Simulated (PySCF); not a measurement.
# C4H7N (SMILES N[C@H]1[C@H]2C[C@@H]12): PBE/def2-SVP (density fitting with def2-universal-jkfit)

What is the vertical ionisation energy of C4H7N at PBE/def2-SVP (density fitting with def2-universal-jkfit)? 

The results are computed with PySCF 2.14.0.

2 further runs of the same task are left out: 2 set aside as unsound or not needed.

## Step 1: The system as given

The species is C4H7N (12 atoms), meant as a singlet with charge 0. SMILES: `N[C@H]1[C@H]2C[C@@H]12`. Geometry: relaxed at GFN2-xTB. This is one conformer, not always the lowest.

Bond lengths: N1–C2 1.439 Å, C2–C3 1.496 Å, C3–C4 1.496 Å, C2–C5 1.496 Å, C3–C5 1.487 Å, C4–C5 1.497 Å, N1–H6 1.014 Å, N1–H7 1.014 Å, C2–H8 1.097 Å, C3–H9 1.069 Å, C4–H10 1.083 Å, C4–H11 1.080 Å, C5–H12 1.069 Å. Some angles: N1–C2–C3 119.2°, N1–C2–C5 119.2°, C3–C2–C5 59.6°, C2–C3–C4 96.6°, C2–C3–C5 60.2°, C4–C3–C5 60.2°, C3–C4–C5 59.6°, C2–C5–C3 60.2°, C2–C5–C4 96.6°, C3–C5–C4 60.2°.

## Step 2: A single-point energy at PBE/def2-SVP (density fitting with def2-universal-jkfit)

calc.py

```python
from pyscf import gto, dft

mol = gto.M(
    atom='''
N       -0.169570      -1.336700       0.949630
C        0.504950      -0.100300       0.654830
C        0.691680       0.308240      -0.772410
C       -0.759290       0.325860      -1.137480
C       -0.277480       1.040880       0.085830
H        0.483140      -2.112540       0.931570
H       -0.597350      -1.299050       1.867950
H        1.318770       0.174800       1.337780
H        1.564800       0.592700      -1.319380
H       -1.053260       0.930310      -1.986160
H       -1.330010      -0.582170      -1.010820
H       -0.376380       2.057980       0.398660
''',
    charge=0,
    basis='def2-svp',
    verbose=3,
    max_memory=1860,
    spin=0,
)

mf = dft.RKS(mol, xc='pbe')
mf = mf.density_fit(auxbasis='def2-universal-jkfit')
mf.conv_tol = 1e-10
mf.grids.level = 4
mf.kernel()
if not mf.converged:
    mf = mf.newton().run(mf.mo_coeff, mf.mo_occ)

e_final = mf.e_tot
print('E = %.10f Eh' % e_final)
```

Launch:

```bash
$ OMP_NUM_THREADS=1 python calc.py
```

Output:

```text
converged SCF energy = -210.872930358085
E = -210.8729303581 Eh
```

Wall time 24 s (1 thread of Arm Neoverse V1, shared host); peak memory 0.44 GiB.

## Step 3: The doublet cation, same level

start.xyz

```xyz
12
C4H7N
N     -0.169570    -1.336700     0.949630
C      0.504950    -0.100300     0.654830
C      0.691680     0.308240    -0.772410
C     -0.759290     0.325860    -1.137480
C     -0.277480     1.040880     0.085830
H      0.483140    -2.112540     0.931570
H     -0.597350    -1.299050     1.867950
H      1.318770     0.174800     1.337780
H      1.564800     0.592700    -1.319380
H     -1.053260     0.930310    -1.986160
H     -1.330010    -0.582170    -1.010820
H     -0.376380     2.057980     0.398660
```

calc.py

```python
from pyscf import gto, dft

mol = gto.M(
    atom='start.xyz',
    spin=1,
    basis='def2-svp',
    verbose=4,
    charge=1,
    max_memory=1860,
)

mf = dft.UKS(mol, xc='pbe')
mf = mf.density_fit(auxbasis='def2-universal-jkfit')
mf.grids.level = 4
mf.conv_tol = 1e-10
mf.kernel()
if not mf.converged:
    mf = mf.newton().run(mf.mo_coeff, mf.mo_occ)

energy = mf.e_tot
print('E(%s) = %.9f' % ('PBE', energy))
```

Launch:

```bash
$ OMP_NUM_THREADS=1 python calc.py
```

Output:

```text
PySCF version 2.14.0

[INPUT] num. atoms = 12
[INPUT] num. electrons = 37
[INPUT] charge = 1
[INPUT] spin (= nelec alpha-beta = 2S) = 1
[INPUT] symmetry False subgroup None
[INPUT] Mole.unit = angstrom
[INPUT] Symbol           X                Y                Z      unit          X                Y                Z       unit  Magmom
[INPUT]  1 N     -0.169570000000  -1.336700000000   0.949630000000 AA   -0.320440858942  -2.525996910706   1.794540619671 Bohr   0.0
[INPUT]  2 C      0.504950000000  -0.100300000000   0.654830000000 AA    0.954217206599  -0.189539530294   1.237449358149 Bohr   0.0
[INPUT]  3 C      0.691680000000   0.308240000000  -0.772410000000 AA    1.307085765839   0.582489180636  -1.459643355875 Bohr   0.0
[INPUT]  4 C     -0.759290000000   0.325860000000  -1.137480000000 AA   -1.434850149121   0.615786154951  -2.149525672170 Bohr   0.0
[INPUT]  5 C     -0.277480000000   1.040880000000   0.085830000000 AA   -0.524361205044   1.966978128537   0.162195193271 Bohr   0.0
[INPUT]  6 H      0.483140000000  -2.112540000000   0.931570000000 AA    0.913002279822  -3.992122027189   1.760412165861 Bohr   0.0
[INPUT]  7 H     -0.597350000000  -1.299050000000   1.867950000000 AA   -1.128827900509  -2.454848722116   3.529913914381 Bohr   0.0
[INPUT]  8 H      1.318770000000   0.174800000000   1.337780000000 AA    2.492114121293   0.330324126574   2.528037814921 Bohr   0.0
[INPUT]  9 H      1.564800000000   0.592700000000  -1.319380000000 AA    2.957043439719   1.120040674030  -2.493266854229 Bohr   0.0
[INPUT] 10 H     -1.053260000000   0.930310000000  -1.986160000000 AA   -1.990372937959   1.758031110944  -3.753298439566 Bohr   0.0
[INPUT] 11 H     -1.330010000000  -0.582170000000  -1.010820000000 AA   -2.513354642933  -1.100141857938  -1.910172961233 Bohr   0.0
[INPUT] 12 H     -0.376380000000   2.057980000000   0.398660000000 AA   -0.711255118764   3.889018569832   0.753358216819 Bohr   0.0

nuclear repulsion = 174.460943367681
number of shells = 51
number of NR pGTOs = 169
number of NR cGTOs = 105
basis = def2-svp
ecp = {}

******** <class 'pyscf.df.df_jk.DFUKS'> ********
method = DFUKS
initial guess = minao
damping factor = 0
level_shift factor = 0
DIIS = <class 'pyscf.scf.diis.CDIIS'>
diis_start_cycle = 1
diis_space = 8
diis_damp = 0
SCF conv_tol = 1e-10
SCF conv_tol_grad = None
SCF max_cycles = 50
direct_scf = False
number electrons alpha = 19  beta = 18
XC library pyscf.dft.libxc version 7.0.0
    S. Lehtola, C. Steigemann, M. J.T. Oliveira, and M. A.L. Marques.,  SoftwareX 7, 1–5 (2018)
XC functionals = pbe
    J. P. Perdew, K. Burke, and M. Ernzerhof.,  Phys. Rev. Lett. 77, 3865 (1996)
    J. P. Perdew, K. Burke, and M. Ernzerhof.,  Phys. Rev. Lett. 78, 1396 (1997)
    J. P. Perdew, K. Burke, and M. Ernzerhof.,  Phys. Rev. Lett. 77, 3865 (1996)
    J. P. Perdew, K. Burke, and M. Ernzerhof.,  Phys. Rev. Lett. 78, 1396 (1997)
radial grids:
    Treutler-Ahlrichs [JCP 102, 346 (1995); DOI:10.1063/1.469408] (M4) radial grids

becke partition: Becke, JCP 88, 2547 (1988); DOI:10.1063/1.454033
pruning grids: <function nwchem_prune>
grids dens level: 4
symmetrized grids: False
atomic radii adjust function: <function treutler_atomic_radii_adjust>
small_rho_cutoff = 0
Set gradient conv threshold to 1e-05
tot grids = 252264
init E= -211.474263063223
[... the frontier-level lines of each cycle are left out ...]


cycle= 1 E= -210.480277530502  delta_E= 0.994  |g|= 0.296  |ddm|= 2.74
cycle= 2 E= -210.097819267201  delta_E= 0.382  |g|= 0.902  |ddm|= 1.64
cycle= 3 E= -210.464751743782  delta_E= -0.367  |g|= 0.336  |ddm|= 0.802
cycle= 4 E= -210.489777014874  delta_E= -0.025  |g|= 0.281  |ddm|= 1.25
cycle= 5 E= -210.503043980393  delta_E= -0.0133  |g|= 0.231  |ddm|= 0.0769
cycle= 6 E= -210.491817580645  delta_E= 0.0112  |g|= 0.273  |ddm|= 1.22
cycle= 7 E= -210.505819261959  delta_E= -0.014  |g|= 0.224  |ddm|= 1.22



cycle= 8 E= -210.546327224286  delta_E= -0.0405  |g|= 0.0626  |ddm|= 0.913
cycle= 9 E= -210.496639492986  delta_E= 0.0497  |g|= 0.256  |ddm|= 0.773
cycle= 10 E= -210.525633741255  delta_E= -0.029  |g|= 0.17  |ddm|= 1.14
cycle= 11 E= -210.524332989429  delta_E= 0.0013  |g|= 0.174  |ddm|= 0.0226
cycle= 12 E= -210.541424429034  delta_E= -0.0171  |g|= 0.0996  |ddm|= 0.727
cycle= 13 E= -210.548435633343  delta_E= -0.00701  |g|= 0.0249  |ddm|= 0.193
cycle= 14 E= -210.548234415757  delta_E= 0.000201  |g|= 0.0299  |ddm|= 0.0145
cycle= 15 E= -210.545534356147  delta_E= 0.0027  |g|= 0.0671  |ddm|= 0.0943
cycle= 16 E= -210.542755628802  delta_E= 0.00278  |g|= 0.0903  |ddm|= 0.0611
cycle= 17 E= -210.545797623464  delta_E= -0.00304  |g|= 0.0643  |ddm|= 0.068
cycle= 18 E= -210.546493592038  delta_E= -0.000696  |g|= 0.0567  |ddm|= 0.0193
cycle= 19 E= -210.548777742972  delta_E= -0.00228  |g|= 0.0119  |ddm|= 0.111
cycle= 20 E= -210.548630297569  delta_E= 0.000147  |g|= 0.0185  |ddm|= 0.0761
cycle= 21 E= -210.548841761398  delta_E= -0.000211  |g|= 0.00756  |ddm|= 0.0272
cycle= 22 E= -210.548883520051  delta_E= -4.18e-05  |g|= 0.00126  |ddm|= 0.0158
cycle= 23 E= -210.548884697327  delta_E= -1.18e-06  |g|= 0.000111  |ddm|= 0.00332
cycle= 24 E= -210.548883980563  delta_E= 7.17e-07  |g|= 0.000982  |ddm|= 0.00229
cycle= 25 E= -210.548884693664  delta_E= -7.13e-07  |g|= 0.000121  |ddm|= 0.00215
cycle= 26 E= -210.548884687564  delta_E= 6.1e-09  |g|= 0.000152  |ddm|= 0.000684
cycle= 27 E= -210.548884701128  delta_E= -1.36e-08  |g|= 6.93e-05  |ddm|= 0.000206
cycle= 28 E= -210.548884704617  delta_E= -3.49e-09  |g|= 1.08e-05  |ddm|= 0.000146
cycle= 29 E= -210.548884704537  delta_E= 8.03e-11  |g|= 1.49e-05  |ddm|= 1.07e-05
cycle= 30 E= -210.548884704701  delta_E= -1.64e-10  |g|= 7.99e-07  |ddm|= 3.91e-05
cycle= 31 E= -210.548884704703  delta_E= -1.71e-12  |g|= 1.09e-07  |ddm|= 2.27e-06
Extra cycle  E= -210.548884704605  delta_E= 9.73e-11  |g|= 1.15e-05  |ddm|= 2.89e-05
converged SCF energy = -210.548884704605  <S^2> = 0.7520765  2S+1 = 2.0020754
E(PBE) = -210.548884705
```

Run time: 1.7 min. Hardware: 1 thread of Arm Neoverse V1, shared host; peak memory 0.47 GiB.

## Step 4: Summary of results

At PBE/def2-SVP (density fitting with def2-universal-jkfit):

| quantity | value |
| --- | --- |
| singlet C4H7N: total energy | -210.87293 Eh |
| singlet C4H7N: dipole moment | 1.39 D |
| singlet C4H7N: HOMO energy | -5.13 eV |
| singlet C4H7N: LUMO energy | 1.24 eV |
| singlet C4H7N: HOMO–LUMO gap | 6.37 eV |
| doublet cation: total energy | -210.54888 Eh |
| doublet cation: HOMO energy (highest over α and β) | -12.18 eV |
| doublet cation: LUMO energy (lowest over α and β) | -12.13 eV |
| doublet cation: ⟨S²⟩ | 0.752 |
| vertical ionisation energy (to the doublet cation) | 8.818 eV |

In words: Removing an electron at fixed nuclei costs 8.82 eV (203 kcal/mol). The negative HOMO energy of the first species, 5.13 eV, lies 3.69 eV below that difference. Mulliken charges (singlet C4H7N) run from -0.15 on N1 to +0.09 on H7; they depend strongly on the basis.
